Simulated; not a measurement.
**NH (triplet): inputs that go wrong at distance N1–H2 = 1.294 Å**

3 inputs are run for NH (triplet) as typed; the log has to tell whether the result can be used and what must change.

Computed with an electronic-structure code, Gaussian basis. Level: the settings change from run to run.

16 further runs of the same task are left out: 1 for a known fault of the program, 12 that didn't finish, 3 set aside as unsound or not needed.

## (1) The geometry

The geometry derives from a PBE0/def2-TZVP stationary point (not a proven minimum). One bond is set to the value named and the two fragments are kept rigid.

2 atoms, charge 0, spin multiplicity 3.

Atoms are counted from 1 here; the program's logs count them from 0.

Bond lengths: N1–H2 1.294 Å.

## (2) Attempt 1

in.yaml

```yaml
crystal:
  periodic: [false, false, false]
  atoms:
    - {symbol: N, position_ang: [0.000000, 0.000000, 0.000000]}
    - {symbol: H, position_ang: [0.000000, 0.000000, 1.294000]}
basis:
  gaussian: {orbitals: "6-31G*"}
magnetization: {spin_polarized: false, initial_magnetization: 2}
correlation: {method: sc_nevpt2, electrons: outside_noble_gas, active_space: {window: {electrons: 2, orbitals: 5}}}
accuracy: high
scf: {lower_state_search: off}
output: {forces: true}
```

Started as:

```sh
> dft run in.yaml --threads 1 --pin off --events-out ev --progress --plain --max-ram 2393MiB
```

What it wrote:

```text
Functional definition: HF
  name "HF"
  cite "Fock, Z. Phys. 61, 126 (1930) doi:10.1007/BF01340294"
  parent pbe
  exchange = exact_x
  correlation = 0
these checks for a lower state are left out or cut short: stability, starts, cluster_reference, orbital_swaps, neighbouring_geometries, increment
274 factors; integrals over basis functions are off by at most 2.1e-9 eV
mean field evaluation 1: about -1493.9969 eV, gradient 8.4e0 eV
mean field evaluation 2: about -1493.9968 eV, gradient 8.4e0 eV
mean field evaluation 4: about -1494.3647 eV, gradient 6.8e-1 eV
mean field evaluation 8: about -1494.3682 eV, gradient 8.7e-6 eV
mean field -1494.36818383 eV, -54.9170178367 hartree, gradient 3.1e-8 eV, S^2 2.000000; 0 other end points of the search recorded, 0 dependent functions left out
reference -1494.36818383 eV, -54.9170178367 hartree; 5, 3 occupied and 12, 14 virtual orbitals, 274 factors
state -1494.47699261 eV, -54.9210164857 hartree
state -1494.47699261 eV, -54.9210164857 hartree; corrected -1497.48386684 eV, -55.0315170755 hartree
WARN: 1 active orbitals are nearly empty or full. The corrections depend on them more than the energy does, and are more stable in an active space without them
the calculation of the forces begins
Error: an active orbital is full or empty, and SC-NEVPT2 has no forces then: leave it out of the active space
```

It took 0.27 s on 1 thread of Arm Neoverse N1, shared host.

What is wrong: The run stopped with an error. It says: «an active orbital is full or empty, and SC-NEVPT2 has no forces then: leave it out of the active space». Cure: drop the forces, or choose an active space whose orbitals are all partly filled.

## (3) Attempt 2

in.yaml

```yaml
crystal:
  periodic: [false, false, false]
  atoms:
    - {symbol: N, position_ang: [0.000000, 0.000000, 0.000000]}
    - {symbol: H, position_ang: [0.000000, 0.000000, 1.294000]}
basis:
  gaussian: {orbitals: "6-31G*"}
magnetization: {spin_polarized: false, initial_magnetization: 2}
correlation: {method: ccsd_t, frozen_orbitals: {"N": 20}}
scf: {lower_state_search: off}
```

Same command.

What it wrote:

```text
Functional definition: HF
  name "HF"
  cite "Fock, Z. Phys. 61, 126 (1930) doi:10.1007/BF01340294"
  parent pbe
  exchange = exact_x
  correlation = 0
these checks for a lower state are left out or cut short: stability, starts, cluster_reference, orbital_swaps, neighbouring_geometries, increment
Error: "frozen_orbitals" has no count for H
```

Run time: 0.03 s. Hardware: 1 thread of Arm Neoverse N1, shared host.

Diagnosis: The run was refused. The frozen-orbital counts are incomplete or too large. Fix: leave frozen_orbitals out, or give each element a count that its core has.

## (4) Attempt 3

in.yaml

```yaml
crystal:
  periodic: [false, false, false]
  atoms:
    - {symbol: N, position_ang: [0.000000, 0.000000, 0.000000]}
    - {symbol: H, position_ang: [0.000000, 0.000000, 1.294000]}
basis:
  gaussian: {orbitals: x2c-TZVPPall}
magnetization: {spin_polarized: false, initial_magnetization: 2}
correlation: {active_space: {window: {electrons: 2, orbitals: 200}}}
```

Launched as before.

What it wrote:

```text
Functional definition: HF
  name "HF"
  cite "Fock, Z. Phys. 61, 126 (1930) doi:10.1007/BF01340294"
  parent pbe
  exchange = exact_x
  correlation = 0
267 factors; integrals over basis functions are off by at most 1.3e-3 eV
mean field evaluation 1: about -1495.3384 eV, gradient 8.5e0 eV
mean field evaluation 2: about -1495.3381 eV, gradient 8.5e0 eV
mean field evaluation 4: about -1495.7827 eV, gradient 9.7e-1 eV
mean field evaluation 8: about -1495.7887 eV, gradient 2.0e-5 eV
mean field -1495.78866050 eV, -54.9692193915 hartree, gradient 3.6e-6 eV, S^2 2.000000; 0 other end points of the search recorded, 0 dependent functions left out
reference -1495.78866050 eV, -54.9692193915 hartree; 5, 3 occupied and 40, 42 virtual orbitals, 267 factors
Error: 2 electrons in 200 orbitals form no window around the highest filled level of the reference
```

Wall time 0.22 s (1 thread of Arm Neoverse N1, shared host).

What is wrong: The run stopped with an error. The active window can't be built from these electrons and orbitals. To mend it, choose counts that fit the spin, the electrons and the basis.

## (5) How the runs ended

```
attempt                       level                ended                                                                                                   cause    time
      1          NEVPT2(2,5)/6-31G*  stopped by an error  an active orbital is full or empty, and SC-NEVPT2 has no forces then: leave it out of the active space  0.27 s
      2      CCSD(T) on ROHF/6-31G*              refused                                                   the frozen-orbital counts are incomplete or too large  0.03 s
      3  CASSCF(2,200)/x2c-TZVPPall  stopped by an error                                      the active window can't be built from these electrons and orbitals  0.22 s
```

2 stopped by an error, 1 refused.
